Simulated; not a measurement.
SnS2 (CdI2 type): measured values beside static-lattice DFT from the program (plane waves, PAW), each functional on its own relaxed cell.

Basis and source of the measured values:
- a, c: room temperature; as given in arXiv:1803.05430
- gap: indirect; temperature not stated; as given in Joseph M. Gonzalez, Ivan I. Oleynik, Physical review. B. (2016), arXiv:1609.04381
- ΔH_f: room temperature; 298 K; as given in Yubo Zhang, Daniil A. Kitchaev, Julia Yang et al., npj Computational Materials (2018), doi:10.1038/s41524-018-0065-z

| quantity | measured | r²SCAN |
|---|---|---|
| a (Å) | … | 3.674 |
| c (Å) | … | 6.273 |
| gap (eV) | … | 1.89 |
| ΔH_f (eV/atom) | … | -0.49 |

### Question
Fill in the missing entries.

### Answer

- a (Å), measured: 3.646
- c (Å), measured: 5.893
- gap (eV), measured: 2.18
- ΔH_f (eV/atom), measured: -0.53

Where the basis is not the static lattice, differences also hold thermal and zero-point effects, which the calculations leave out.

Weakly bound layers, chains or molecules computed without a dispersion correction, so cells and soft constants are ill determined: SnS2, CdI2 type. The cell was relaxed under the symmetry of its start. Scalar-relativistic: spin–orbit coupling is off unless named, which matters more the heavier the elements.

Potentials: the later of the program's two PAW sets.

The program is a plane-wave DFT code.

Formation energies count from the lowest solids of the elements computed at the same level, not from gases.
